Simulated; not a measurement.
**CH2Al (quartet): one geometry, many settings at scale of all distances = 1.141**

Aim: run CH2Al (quartet) at one geometry under a spread of methods and options, and see what each costs and gives.

Method: the settings change from run to run; program: unnamed code, Gaussian basis.

13 further runs of the same task are left out: 10 that didn't finish, 3 set aside as unsound or not needed.

### Step 1. What is computed

The geometry derives from a PBE0/def2-TZVP stationary point (not a proven minimum). All distances are scaled together.

4 atoms, charge 0, spin multiplicity 4.

Atoms are counted from 1 here; the program's logs count them from 0.

Bond lengths: Al1–C2 2.222 Å, C2–H3 1.241 Å, C2–H4 1.241 Å. Angles: Al1–C2–H3 122.6°, Al1–C2–H4 122.6°, H3–C2–H4 114.8°.

### Step 2. MRCISD+Q(3,4)/6-31G

The input, in.yaml:

```yaml
crystal:
  periodic: [false, false, false]
  atoms:
    - {symbol: Al, position_ang: [0.000000, 0.000000, 0.793038]}
    - {symbol: C, position_ang: [0.000000, 0.000000, -1.429404]}
    - {symbol: H, position_ang: [0.000000, 1.045502, -2.097973]}
    - {symbol: H, position_ang: [0.000000, -1.045502, -2.097972]}
basis:
  gaussian: {orbitals: 6-31G, point_charges: [{charge: 0.50, position_ang: [4.833, -0.054, 0.338]}]}
magnetization: {spin_polarized: false, initial_magnetization: 3}
correlation: {method: fic_mrcisd_q, electrons: outside_noble_gas, active_space: {window: {electrons: 3, orbitals: 4}}}
scf: {lower_state_search: full}
```

Launch:

```
$ dft run in.yaml --threads 1 --pin off --events-out ev --progress --plain --max-ram 2393MiB
```

The log of the run, cut to the lines that bear on the results:

```text
Functional definition: HF
  name "HF"
  cite "Fock, Z. Phys. 61, 126 (1930) doi:10.1007/BF01340294"
  parent pbe
[...]
329 factors; integrals over basis functions are off by at most 2.9e-4 eV
[...]
mean field -7639.57973833 eV, -280.7493770907 hartree, gradient 2.4e-6 eV, S^2 3.750000; 9 other end points of the search recorded, 0 dependent functions left out
reference -7639.57973833 eV, -280.7493770907 hartree; 12, 9 occupied and 14, 17 virtual orbitals, 329 factors
state -7639.57973833 eV, -280.7493770907 hartree
contracted CI cycle   1: correlation 0.00000000 eV, 0.0000000000 hartree, residual 1.25e1 eV
contracted CI cycle   2: correlation -2.97226534 eV, -0.1092287365 hartree, residual 2.43e0 eV
contracted CI cycle   3: correlation -3.13997639 eV, -0.1153920041 hartree, residual 6.98e-1 eV
contracted CI cycle   4: correlation -3.15551148 eV, -0.1159629079 hartree, residual 2.16e-1 eV
contracted CI cycle   5: correlation -3.15745853 eV, -0.1160344607 hartree, residual 9.89e-2 eV
contracted CI cycle   6: correlation -3.15781088 eV, -0.1160474093 hartree, residual 3.66e-2 eV
contracted CI cycle   7: correlation -3.15785926 eV, -0.1160491875 hartree, residual 1.25e-2 eV
contracted CI cycle   8: correlation -3.15786430 eV, -0.1160493727 hartree, residual 3.88e-3 eV
contracted CI cycle   9: correlation -3.15786475 eV, -0.1160493892 hartree, residual 1.06e-3 eV
contracted CI cycle  10: correlation -3.15786479 eV, -0.1160493904 hartree, residual 3.08e-4 eV
state -7639.57973833 eV, -280.7493770907 hartree; corrected -7643.02247463 eV, -280.8758953160 hartree
WARN: 1 active orbitals are nearly empty or full. The corrections depend on them more than the energy does, and are more stable in an active space without them
Total energy: -7643.02247463 eV, -280.8758953160 hartree
```

Run time: 0.51 s. Hardware: 1 thread of Intel Xeon 6975P-C, shared host.

From the report: 4 determinants; active occupations 1.00, 1.00, 1.00, 0.00. The report marks this result as in doubt.

### Step 3. NEVPT4(SD)(5,4)/6-31G

The input, in.yaml:

```yaml
crystal:
  periodic: [false, false, false]
  atoms:
    - {symbol: Al, position_ang: [0.000000, 0.000000, 0.793038]}
    - {symbol: C, position_ang: [0.000000, 0.000000, -1.429404]}
    - {symbol: H, position_ang: [0.000000, 1.045502, -2.097973]}
    - {symbol: H, position_ang: [0.000000, -1.045502, -2.097972]}
basis:
  gaussian: {orbitals: 6-31G}
magnetization: {spin_polarized: false, initial_magnetization: 3}
correlation: {method: fic_nevpt4_sd, electrons: valence, active_space: {window: {electrons: 5, orbitals: 4}}}
```

The command is unchanged.

The log of the run, cut to the lines that bear on the results:

```text
Functional definition: HF
  name "HF"
  cite "Fock, Z. Phys. 61, 126 (1930) doi:10.1007/BF01340294"
  parent pbe
[...]
329 factors; integrals over basis functions are off by at most 2.9e-4 eV
[...]
mean field -7639.61044372 eV, -280.7505054928 hartree, gradient 1.8e-6 eV, S^2 3.750000; 6 other end points of the search recorded, 0 dependent functions left out
reference -7639.61044372 eV, -280.7505054928 hartree; 12, 9 occupied and 14, 17 virtual orbitals, 329 factors
state -7639.61044372 eV, -280.7505054928 hartree
state -7639.61044372 eV, -280.7505054928 hartree; corrected -7642.86169371 eV, -280.8699867261 hartree
WARN: 1 active orbitals are nearly empty or full. The corrections depend on them more than the energy does, and are more stable in an active space without them
Total energy: -7642.86169371 eV, -280.8699867261 hartree
```

Run time: 0.63 s. Hardware: 1 thread of Intel Xeon 6975P-C, shared host.

From the report: 2 determinants; active occupations 2.00, 1.00, 1.00, 1.00. The report marks this result as in doubt.

### Step 4. MRCISD+Q(relaxed)(5,4)/6-31G

Edit in.yaml of step 3 so:

```diff
@@ -8,4 +8,5 @@
 basis:
-  gaussian: {orbitals: 6-31G}
+  gaussian: {orbitals: 6-31G, point_charges: [{charge: -0.50, position_ang: [4.412, 0.871, 0.877]}]}
 magnetization: {spin_polarized: false, initial_magnetization: 3}
-correlation: {method: fic_nevpt4_sd, electrons: valence, active_space: {window: {electrons: 5, orbitals: 4}}}
+hamiltonian: {pseudopotentials: {relativity: scalar}}
+correlation: {method: fic_mrcisd_q_relaxed, electrons: outside_noble_gas, active_space: {window: {electrons: 5, orbitals: 4}}}
```

The command is unchanged.

The log of the run, cut to the lines that bear on the results:

```text
Functional definition: HF
  name "HF"
  cite "Fock, Z. Phys. 61, 126 (1930) doi:10.1007/BF01340294"
  parent pbe
[...]
329 factors; integrals over basis functions are off by at most 2.9e-4 eV
[...]
mean field -7650.86002208 eV, -281.1639198724 hartree, gradient 2.1e-6 eV, S^2 3.750000; 4 other end points of the search recorded, 0 dependent functions left out
reference -7650.86002208 eV, -281.1639198724 hartree; 12, 9 occupied and 14, 17 virtual orbitals, 329 factors
state -7650.86002208 eV, -281.1639198724 hartree
contracted CI cycle   1: correlation 0.00000000 eV, 0.0000000000 hartree, residual 1.25e1 eV
contracted CI cycle   2: correlation -2.93274757 eV, -0.1077764853 hartree, residual 2.58e0 eV
contracted CI cycle   3: correlation -3.12442974 eV, -0.1148206752 hartree, residual 8.94e-1 eV
contracted CI cycle   4: correlation -3.14742062 eV, -0.1156655744 hartree, residual 3.07e-1 eV
contracted CI cycle   5: correlation -3.15047271 eV, -0.1157777367 hartree, residual 1.16e-1 eV
contracted CI cycle   6: correlation -3.15092950 eV, -0.1157945234 hartree, residual 3.57e-2 eV
contracted CI cycle   7: correlation -3.15097131 eV, -0.1157960598 hartree, residual 1.27e-2 eV
contracted CI cycle   8: correlation -3.15097705 eV, -0.1157962709 hartree, residual 5.19e-3 eV
contracted CI cycle   9: correlation -3.15097801 eV, -0.1157963061 hartree, residual 1.98e-3 eV
contracted CI cycle  10: correlation -3.15097816 eV, -0.1157963115 hartree, residual 7.74e-4 eV
state -7650.86002208 eV, -281.1639198724 hartree; corrected -7654.28747275 eV, -281.2898763611 hartree
WARN: 1 active orbitals are nearly empty or full. The corrections depend on them more than the energy does, and are more stable in an active space without them
Total energy: -7654.28747275 eV, -281.2898763611 hartree
Relativity: scalar
```

It took 0.48 s on 1 thread of Intel Xeon 6975P-C, shared host.

From the report: 4 determinants; active occupations 2.00, 1.00, 1.00, 1.00. The report marks this result as in doubt.

### Step 5. CCSD(T) on ROHF/6-31G

The input, in.yaml:

```yaml
crystal:
  periodic: [false, false, false]
  atoms:
    - {symbol: Al, position_ang: [0.000000, 0.000000, 0.793038]}
    - {symbol: C, position_ang: [0.000000, 0.000000, -1.429404]}
    - {symbol: H, position_ang: [0.000000, 1.045502, -2.097973]}
    - {symbol: H, position_ang: [0.000000, -1.045502, -2.097972]}
basis:
  gaussian: {orbitals: 6-31G}
magnetization: {spin_polarized: false, initial_magnetization: 3}
correlation: {method: ccsd_t, electrons: all, diis_vectors: 1}
accuracy: high
output: {forces: true}
```

Launched as before.

The log of the run, cut to the lines that bear on the results:

```text
Functional definition: HF
  name "HF"
  cite "Fock, Z. Phys. 61, 126 (1930) doi:10.1007/BF01340294"
  parent pbe
[...]
604 factors; integrals over basis functions are off by at most 3.2e-9 eV
[...]
mean field -7639.61051614 eV, -280.7505081540 hartree, gradient 2.7e-8 eV, S^2 3.750000; 7 other end points of the search recorded, 0 dependent functions left out
[...]
determinant -7639.61051614 eV, -280.7505081540 hartree, with singles and doubles -7643.09959664 eV, -280.8787294974 hartree
determinant -7639.28694807 eV, -280.7386172468 hartree, with singles and doubles -7642.71332469 eV, -280.8645342652 hartree
determinant -7636.84368800 eV, -280.6488290954 hartree, with singles and doubles -7640.44744615 eV, -280.7812647647 hartree
determinant -7639.61051614 eV, -280.7505081540 hartree, with singles and doubles -7643.09945938 eV, -280.8787244532 hartree
determinant -7639.28694807 eV, -280.7386172468 hartree, with singles and doubles -7642.71304293 eV, -280.8645239108 hartree
reference -7639.61051614 eV, -280.7505081540 hartree; 12, 9 occupied and 14, 17 virtual orbitals, 604 factors
second order -2.72431776 eV of doubles, -0.06163632 eV of singles
cycle   1  -3.48894248 eV  change    7.6e-7 eV  update   2.8e-6
[...]
cycle  15  -3.48894017 eV  change   9.1e-10 eV  update   2.0e-9
perturbative correction -0.09324681 eV, -0.0034267569 hartree
[...]
Total energy: -7643.19270311 eV, -280.8821510973 hartree
Atom 0 at     0.000000     0.000000     0.793038 Å, force     0.000000     0.000000    -1.570865 eV/Å
Atom 1 at     0.000000     0.000000    -1.429404 Å, force    -0.000000     0.000000    -1.990712 eV/Å
Atom 2 at     0.000000     1.045502    -2.097973 Å, force     0.000000    -2.637877     1.780788 eV/Å
Atom 3 at     0.000000    -1.045502    -2.097972 Å, force    -0.000000     2.637877     1.780788 eV/Å
Dipole moment:    -0.000000    -0.000000     0.002630 e Å
```

It took 3.4 s on 1 thread of Intel Xeon 6975P-C, shared host.

From the report: correlation -3.5822 eV; T1 0.024; largest double amplitude 0.07.

### Step 6. NEVPT4(SD)(9,8)/STO-3G

Edit in.yaml of step 5 so:

```diff
@@ -8,6 +8,4 @@
 basis:
-  gaussian: {orbitals: 6-31G}
+  gaussian: {orbitals: STO-3G}
 magnetization: {spin_polarized: false, initial_magnetization: 3}
-correlation: {method: ccsd_t, electrons: all, diis_vectors: 1}
-accuracy: high
-output: {forces: true}
+correlation: {method: fic_nevpt4_sd, electrons: outside_noble_gas, active_space: {window: {electrons: 9, orbitals: 8}}}
```

Launched as before.

The log of the run, cut to the lines that bear on the results:

```text
Functional definition: HF
  name "HF"
  cite "Fock, Z. Phys. 61, 126 (1930) doi:10.1007/BF01340294"
  parent pbe
[...]
183 factors; integrals over basis functions are off by at most 5.5e-5 eV
[...]
mean field -7545.64698813 eV, -277.2974121904 hartree, gradient 3.2e-6 eV, S^2 3.750000; 6 other end points of the search recorded, 0 dependent functions left out
reference -7545.64698813 eV, -277.2974121904 hartree; 12, 9 occupied and 4, 7 virtual orbitals, 183 factors
state -7547.11741275 eV, -277.3514492985 hartree
state -7547.11741275 eV, -277.3514492985 hartree; corrected -7548.05380818 eV, -277.3858611960 hartree
state -7546.53766886 eV, -277.3301441038 hartree
state -7546.53766886 eV, -277.3301441038 hartree; corrected -7548.00144738 eV, -277.3839369720 hartree
state -7547.11741275 eV, -277.3514492985 hartree; corrected -7548.05380818 eV, -277.3858611960 hartree
Total energy: -7548.05380818 eV, -277.3858611960 hartree
```

Wall time 4.1 s (1 thread of Intel Xeon 6975P-C, shared host).

From the report: 882 determinants; active occupations 2.00, 1.97, 1.96, 1.00, 1.00, 1.00, 0.04, 0.04.

### Step 7. CCSD/6-31G*

The input, in.yaml:

```yaml
crystal:
  periodic: [false, false, false]
  atoms:
    - {symbol: Al, position_ang: [0.000000, 0.000000, 0.793038]}
    - {symbol: C, position_ang: [0.000000, 0.000000, -1.429404]}
    - {symbol: H, position_ang: [0.000000, 1.045502, -2.097973]}
    - {symbol: H, position_ang: [0.000000, -1.045502, -2.097972]}
basis:
  gaussian: {orbitals: "6-31G*"}
magnetization: {spin_polarized: true, initial_magnetization: 3}
hamiltonian: {xc: {name: PBE}}
correlation: {method: ccsd, electrons: all, diis_vectors: 1}
```

The command is unchanged.

The log of the run, cut to the lines that bear on the results:

```text
Functional definition: PBE
  name "PBE"
  cite "Perdew, Burke & Ernzerhof, Phys. Rev. Lett. 77, 3865 (1996) doi:10.1103/PhysRevLett.77.3865"
  parent pbe
[...]
371 factors; integrals over basis functions are off by at most 8.5e-4 eV
[...]
mean field -7655.38235213 eV, -281.3301124364 hartree, gradient 4.5e-6 eV, S^2 3.755805; 7 other end points of the search recorded, 0 dependent functions left out
reference -7639.72849256 eV, -280.7548437076 hartree; 12, 9 occupied and 26, 29 virtual orbitals, 371 factors
second order -4.41106965 eV of doubles, -0.36786860 eV of singles
cycle   1  -5.00390420 eV  change   -2.3e-1 eV  update   6.5e-2
[...]
cycle  14  -5.24413984 eV  change   -1.8e-5 eV  update   2.0e-5
Total energy: -7644.97263240 eV, -280.9475622921 hartree
```

It took 2 s on 1 thread of Intel Xeon 6975P-C, shared host.

From the report: ⟨S²⟩ of the determinant 3.756 (pure quartet: 3.75); correlation -5.2441 eV; T1 0.015; largest double amplitude 0.06. The orbitals are Kohn-Sham ones, so correlation energy and T1 don't compare with those on Hartree-Fock orbitals.

### Step 8. CCSD on UHF/6-31G

Edit in.yaml of step 7 so:

```diff
@@ -8,5 +8,5 @@
 basis:
-  gaussian: {orbitals: "6-31G*"}
+  gaussian: {orbitals: 6-31G}
 magnetization: {spin_polarized: true, initial_magnetization: 3}
-hamiltonian: {xc: {name: PBE}}
-correlation: {method: ccsd, electrons: all, diis_vectors: 1}
+correlation: {method: ccsd, electrons: outside_noble_gas}
+output: {forces: true}
```

Launched as before.

The log of the run, cut to the lines that bear on the results:

```text
Functional definition: HF
  name "HF"
  cite "Fock, Z. Phys. 61, 126 (1930) doi:10.1007/BF01340294"
  parent pbe
[...]
329 factors; integrals over basis functions are off by at most 2.9e-4 eV
[...]
mean field -7639.79727887 eV, -280.7573715579 hartree, gradient 1.2e-6 eV, S^2 3.797935; 8 other end points of the search recorded, 0 dependent functions left out
determinant -7639.79727887 eV, -280.7573715579 hartree, with singles and doubles -7642.99473750 eV, -280.8748759952 hartree
determinant -7639.52838513 eV, -280.7474898953 hartree, with singles and doubles -7642.60560376 eV, -280.8605755939 hartree
determinant -7637.00784383 eV, -280.6548617109 hartree, with singles and doubles -7640.33239490 eV, -280.7770367094 hartree
determinant -7639.79727887 eV, -280.7573715579 hartree, with singles and doubles -7642.99444048 eV, -280.8748650799 hartree
determinant -7639.52838513 eV, -280.7474898953 hartree, with singles and doubles -7642.60652330 eV, -280.8606093866 hartree
6 core orbitals not correlated: weight in the atoms' cores, before any rotation towards them, 1.000 or more for the frozen orbitals, at most 0.000 for the correlated occupied ones
reference -7639.79727887 eV, -280.7573715579 hartree; 6, 3 occupied and 14, 17 virtual orbitals, 329 factors
second order -2.46815680 eV of doubles, -0.00000000 eV of singles
cycle   1  -3.19715886 eV  change    2.7e-6 eV  update   2.8e-6
[...]
cycle   5  -3.19715685 eV  change   -2.3e-8 eV  update   7.7e-8
[...]
Total energy: -7642.99443572 eV, -280.8748649049 hartree
Atom 0 at     0.000000     0.000000     0.793038 Å, force     0.000000    -0.000000    -1.560089 eV/Å
Atom 1 at     0.000000     0.000000    -1.429404 Å, force     0.000000    -0.000000    -2.079485 eV/Å
Atom 2 at     0.000000     1.045502    -2.097973 Å, force     0.000000    -2.684837     1.819787 eV/Å
Atom 3 at     0.000000    -1.045502    -2.097972 Å, force     0.000000     2.684837     1.819787 eV/Å
Dipole moment:    -0.000000    -0.000000     0.009319 e Å
```

Wall time 0.78 s (1 thread of Intel Xeon 6975P-C, shared host).

From the report: ⟨S²⟩ of the determinant 3.798 (pure quartet: 3.75); correlation -3.1972 eV; T1 0.028; largest double amplitude 0.06.

(Part 1 of 2 ends here.)
